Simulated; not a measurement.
In the unnamed program at the HSE06 level (PAW), BaTiO3 in the cubic perovskite structure (Pm-3m) relaxes to a = 3.977 Å. Ba has 12 nearest neighbours from 2.81 Å (cuboctahedral); Ti has 6 nearest neighbours from 1.99 Å (octahedral).

It is gapped at this level: 3.26 eV (indirect). The valence maximum lies at R and the conduction minimum at Γ. Gap from HSE06 with spin–orbit coupling: 3.23 eV (at the special points and the edges found without it).

An equation-of-state fit gives a bulk modulus of 186 GPa. Bader charges are Ba +1.59, Ti +2.40, O -1.33 e.

Measured, for comparison: gap (eV) 3.20 [temperature not stated; as given in Yu-ichiro Matsushita, Kazuma Nakamura, Atsushi Oshiyama, Physical Review B (2011), arXiv:1104.2769] against 3.26 (3.23 with spin–orbit coupling); a (Å) 4.001 [high temperature; as given in Yubo Zhang, Jianwei Sun, John P. Perdew et al., Physical review. B. (2017), arXiv:1702.04817] against 3.977; B₀ (GPa) 162 [temperature not stated; as given in Yu-ichiro Matsushita, Kazuma Nakamura, Atsushi Oshiyama, Physical Review B (2011), arXiv:1104.2769] against 186. The calculation is for a static lattice.

This is a known high-temperature phase of the composition, computed here at zero pressure and temperature. The HSE06 relaxation kept the symmetry of its start; whether a distortion lowers the energy is not shown. The run is not spin-polarised. The hybrid was solved on a coarse mesh, the path and, where they were found, the r²SCAN edge points; its band edges are the extreme levels among these. Spin–orbit coupling is left out wherever it is not named.

Potentials: the earlier of the program's two PAW sets. The files were generated under PBE; for other functionals the program regenerates the frozen cores, and for LDA and PBEsol the local potential too.
